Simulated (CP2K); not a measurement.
# PBE0/TZV2P-MOLOPT-PBE0-GTH (core potential) run of PH3 (SMILES P)

What is the vertical singlet–triplet gap of PH3 at PBE0/TZV2P-MOLOPT-PBE0-GTH (core potential)? 

The results are computed with CP2K 2026.2.

1 further run of the same task is left out (set aside as unsound or not needed).

**What was measured.**

NIST CCCBDB quotes, for the gas: dipole moment 0.58 D.

How close the calculation comes is told below.

### 1 The structure to begin with

The species is PH3 (4 atoms), meant as a singlet with charge 0. As SMILES, `P`. The shape is that of a PBE0-D4/def2-TZVP optimisation.

Bond lengths: P1–H2 1.420 Å, P1–H3 1.420 Å, P1–H4 1.420 Å. Angles: H2–P1–H3 93.1°, H2–P1–H4 93.1°, H3–P1–H4 93.1°.

### 2 The energy at PBE0/TZV2P-MOLOPT-PBE0-GTH (core potential)

Contents of molecule.inp:

```
&GLOBAL
 PROJECT molecule
 RUN_TYPE ENERGY
 PRINT_LEVEL MEDIUM
&END

&FORCE_EVAL
 METHOD Quickstep
 &DFT
  BASIS_SET_FILE_NAME BASIS_MOLOPT_UZH
  BASIS_SET_FILE_NAME BASIS_ADMM_UZH
  POTENTIAL_FILE_NAME POTENTIAL_UZH
  # Quickstep
  &QS
   METHOD GPW
   EPS_DEFAULT 1.0E-10
  &END
  &MGRID
   CUTOFF 400
   REL_CUTOFF 50
   NGRIDS 4
  &END
  # cluster boundary conditions
  &POISSON
   PERIODIC NONE
   POISSON_SOLVER MULTIPOLE
  &END
  &SCF
   SCF_GUESS ATOMIC
   EPS_SCF 1.0E-06
   MAX_SCF 150
   ADDED_MOS 10
   &DIAGONALIZATION
    ALGORITHM STANDARD
   &END
   &MIXING
    METHOD DIRECT_P_MIXING
    ALPHA 0.4
   &END
  &END
  # functional
  &XC
   &XC_FUNCTIONAL
    &PBE
     SCALE_X 0.75
     SCALE_C 1.0
    &END
   &END
   &HF
    FRACTION 0.25
    &SCREENING
     EPS_SCHWARZ 1.0E-09
    &END
    &MEMORY
     MAX_MEMORY 1050
    &END
   &END
  &END
  &AUXILIARY_DENSITY_MATRIX_METHOD
   ADMM_TYPE ADMMS
   EXCH_CORRECTION_FUNC PBEX
  &END
  # extra output
  &PRINT
   &MOMENTS
    PERIODIC F
    REFERENCE COM
    MAX_MOMENT 1
   &END
   &MO ON
    ENERGIES T
    OCCUPATION_NUMBERS T
    NDIGITS 6
    &EACH
     QS_SCF 0
    &END
    ADD_LAST NUMERIC
   &END
   &HIRSHFELD OFF
   &END
  &END
 &END
 &SUBSYS
  # vacuum box
  &CELL
   ABC 8.6 8.7 8.7
   PERIODIC NONE
  &END
  &COORD
   UNIT bohr
   P      0.6538452    -0.6169956    -0.6289009
   H      1.1922282    -0.0642507     1.9407487
   H     -1.9001196    -1.2528884    -0.1080923
   H      0.0542351     1.9341347    -1.2035666
  &END
  &TOPOLOGY
   &CENTER_COORDINATES
   &END
  &END
  &KIND P
   BASIS_SET ORB TZV2P-MOLOPT-PBE0-GTH-q5
   BASIS_SET AUX_FIT admm-tzp-q5
   POTENTIAL GTH-PBE0-q5
  &END
  &KIND H
   BASIS_SET ORB TZV2P-MOLOPT-PBE0-GTH-q1
   BASIS_SET AUX_FIT admm-tzp-q1
   POTENTIAL GTH-PBE0-q1
  &END
 &END
&END
```

Launch:

```console
$ OMP_NUM_THREADS=1 cp2k.psmp -i molecule.inp -o molecule.out
```

The log of the run:

```text
CP2K| version string:                                       CP2K version 2026.2
[...]
 GLOBAL| Method name                                                        CP2K
[...]
 GLOBAL| Run type                                                         ENERGY
[...]
 DFT| Spin restricted Kohn-Sham (RKS) calculation                            RKS
 DFT| Multiplicity                                                             1
[...]
 DFT| Charge                                                                   0
[...]
 FUNCTIONAL| PBE:
 QS| Method:                                                                 GPW
[...]
 QS| Density cutoff [a.u.]:                                                200.0
[...]
 QS| Relative density cutoff [a.u.]:                                        25.0
[...]
                             - Atoms:                                          4
[...]
                             - Spherical basis functions:                     71
[...]
 Number of electrons:                                                          8
[...]
     1 P_Mix/Diag. 0.40E+00    1.4     2.04248087        -7.2104583202 -7.21E+00
[...]
    13 DIIS/Diag.  0.15E-05    1.2     0.00000081        -8.3633576727 -7.99E-11
  *** SCF run converged in    13 steps ***
[...]
  Overlap energy of the core charge distribution:               0.00000002605379
  Self energy of the core charge distribution:                -21.35055622929858
  Core Hamiltonian energy:                                      5.01947680194901
  Hartree energy:                                              10.67512411649960
  Exchange-correlation energy:                                 -2.08688549868953
  Hartree-Fock Exchange energy:                                -0.62051688919577
  Total energy:                                                -8.36335767268147
[...]
                     Mulliken Population Analysis
 #  Atom  Element  Kind  Atomic population                           Net charge
       1     P        1          5.006558                             -0.006558
       2     H        2          0.997854                              0.002146
       3     H        2          0.997724                              0.002276
       4     H        2          0.997864                              0.002136
 # Total charge                              8.000000                 -0.000000
[...]
  Dipole moment [Debye]
    X= -0.4678348E+00 Y=  0.4403896E+00 Z=  0.4489164E+00  Total=      0.7837973
 ENERGY| Total FORCE_EVAL ( QS ) energy [hartree]             -8.363357672681472
[...]
```

It took 17 s on 1 thread of Arm Neoverse V2, shared host; peak memory 0.65 GiB.

### 3 The triplet

Contents of gas.inp:

```
&FORCE_EVAL
  METHOD QS
  &DFT
    BASIS_SET_FILE_NAME BASIS_MOLOPT_UZH
    BASIS_SET_FILE_NAME BASIS_ADMM_UZH
    POTENTIAL_FILE_NAME POTENTIAL_UZH
    MULTIPLICITY 3
    UKS T
    &QS
      METHOD GPW
      EPS_DEFAULT 1.0E-10
    &END QS
    &MGRID
      CUTOFF 400
      REL_CUTOFF 50
      NGRIDS 4
    &END MGRID
    &POISSON
      PERIODIC NONE
      POISSON_SOLVER MULTIPOLE
    &END POISSON
    &SCF
      SCF_GUESS ATOMIC
      EPS_SCF 1.0E-06
      MAX_SCF 50
      &OT
        MINIMIZER DIIS
        PRECONDITIONER FULL_SINGLE_INVERSE
      &END OT
      &OUTER_SCF
        EPS_SCF 1.0E-06
        MAX_SCF 8
      &END OUTER_SCF
    &END SCF
    &XC
      &XC_FUNCTIONAL
        &PBE
          SCALE_X 0.75
          SCALE_C 1.0
        &END PBE
      &END XC_FUNCTIONAL
      &HF
        FRACTION 0.25
        &SCREENING
          EPS_SCHWARZ 1.0E-09
        &END SCREENING
        &MEMORY
          MAX_MEMORY 1050
        &END MEMORY
      &END HF
    &END XC
    &AUXILIARY_DENSITY_MATRIX_METHOD
      ADMM_TYPE ADMMS
      EXCH_CORRECTION_FUNC PBEX
    &END AUXILIARY_DENSITY_MATRIX_METHOD
    &PRINT
      &MOMENTS
        PERIODIC F
        REFERENCE COM
        MAX_MOMENT 1
      &END MOMENTS
      &MO_CUBES
        NLUMO 3
        NHOMO -1
        WRITE_CUBE F
      &END MO_CUBES
      &HIRSHFELD OFF
      &END HIRSHFELD
    &END PRINT
  &END DFT
  &SUBSYS
    &CELL
      ABC 8.6 8.7 8.7
      PERIODIC NONE
    &END CELL
    &COORD
      P      0.346000    -0.326500    -0.332800
      H      0.630900    -0.034000     1.027000
      H     -1.005500    -0.663000    -0.057200
      H      0.028700     1.023500    -0.636900
    &END COORD
    &TOPOLOGY
      &CENTER_COORDINATES
      &END CENTER_COORDINATES
    &END TOPOLOGY
    &KIND P
      BASIS_SET ORB TZV2P-MOLOPT-PBE0-GTH-q5
      BASIS_SET AUX_FIT admm-tzp-q5
      POTENTIAL GTH-PBE0-q5
    &END KIND
    &KIND H
      BASIS_SET ORB TZV2P-MOLOPT-PBE0-GTH-q1
      BASIS_SET AUX_FIT admm-tzp-q1
      POTENTIAL GTH-PBE0-q1
    &END KIND
  &END SUBSYS
&END FORCE_EVAL
&GLOBAL
  PROJECT gas
  RUN_TYPE ENERGY
  PRINT_LEVEL MEDIUM
&END GLOBAL
```

Launch:

```console
$ OMP_NUM_THREADS=1 cp2k.psmp -i gas.inp > gas.out 2>&1
```

The log of the run:

```text
CP2K| version string:                                       CP2K version 2026.2
[...]
 GLOBAL| Method name                                                        CP2K
[...]
 GLOBAL| Run type                                                         ENERGY
[...]
 DFT| Spin unrestricted (spin-polarized) Kohn-Sham calculation               UKS
 DFT| Multiplicity                                                             3
[...]
 DFT| Charge                                                                   0
[...]
 FUNCTIONAL| PBE:
 QS| Method:                                                                 GPW
[...]
 QS| Density cutoff [a.u.]:                                                200.0
[...]
 QS| Relative density cutoff [a.u.]:                                        25.0
[...]
                             - Atoms:                                          4
[...]
                             - Spherical basis functions:                     71
[...]
 Number of electrons:                                                          5
[...]
     1 OT DIIS     0.80E-01    3.3     0.09726820        -7.1841362734 -7.18E+00
[...]
    25 OT DIIS     0.80E-01    3.1     0.00000085        -8.1442664532 -3.02E-10
  *** SCF run converged in    25 steps ***
[...]
  Overlap energy of the core charge distribution:               0.00000002605379
  Self energy of the core charge distribution:                -21.35055622929858
  Core Hamiltonian energy:                                      5.21153370857797
  Hartree energy:                                              10.73135637528125
  Exchange-correlation energy:                                 -2.10566359190413
  Hartree-Fock Exchange energy:                                -0.63093674186211
  Total energy:                                                -8.14426645315182
[...]
                     Mulliken Population Analysis
 #  Atom  Element  Kind  Atomic population (alpha,beta) Net charge  Spin moment
       1     P        1         3.223746     1.686030     0.090224     1.537715
       2     H        2         0.649076     0.410463    -0.059540     0.238613
       3     H        2         0.648286     0.410391    -0.058676     0.237895
       4     H        2         0.478892     0.493116     0.027991    -0.014224
 # Total charge and spin        5.000000     3.000000    -0.000000     2.000000
[...]
  Dipole moment [Debye]
    X= -0.9591074E-01 Y=  0.9202572E-01 Z=  0.8525703E-01  Total=      0.1579125
[...]
 HOMO - LUMO gap [eV] :    5.417567
 ENERGY| Total FORCE_EVAL ( QS ) energy [hartree]             -8.144266453151818
[...]
```

Run time: 3.9 min. Hardware: 1 thread of Arm Neoverse V2, shared host; peak memory 0.86 GiB.

### 4 Summary of results

At PBE0/TZV2P-MOLOPT-PBE0-GTH (core potential):

```
                                        quantity        value
                           singlet: total energy  -8.36336 Eh
                          singlet: dipole moment       0.78 D
                            singlet: HOMO energy     -7.84 eV
                            singlet: LUMO energy      1.10 eV
                          singlet: HOMO–LUMO gap      8.93 eV
                           triplet: total energy  -8.14427 Eh
                          triplet: dipole moment       0.16 D
     triplet: HOMO energy (highest over α and β)     -1.98 eV
                                   triplet: ⟨S²⟩        2.008
vertical energy of the triplet above the singlet     5.962 eV
```

At this shape the triplet lies 5.96 eV (137 kcal/mol) above the singlet. At PBE0/TZV2P-MOLOPT-PBE0-GTH: The measured dipole moment is 0.58 D (NIST CCCBDB); the computed value is 0.20 D (35 %) too high.
